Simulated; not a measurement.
In DFT-PBE+D3(BJ) with PAW potentials, Mo in the bcc (W type) structure (Im-3m) relaxes to a = 3.130 Å.

Electronic character: metallic (no gap).

Measured, for comparison: a (Å) 3.141 [static lattice; 0 K; as given in Daniel Mejia-Rodriguez, S. B. Trickey, Physical review. B. (2018), arXiv:1807.09216] against 3.130. The calculation is for a static lattice.

Symmetry was held in the PBE+D3(BJ) relaxation. No spin polarisation was allowed. The pairwise dispersion correction was not fitted to metals. Spin–orbit coupling is left out wherever it is not named.

Potentials: the later of the program's two PAW sets.
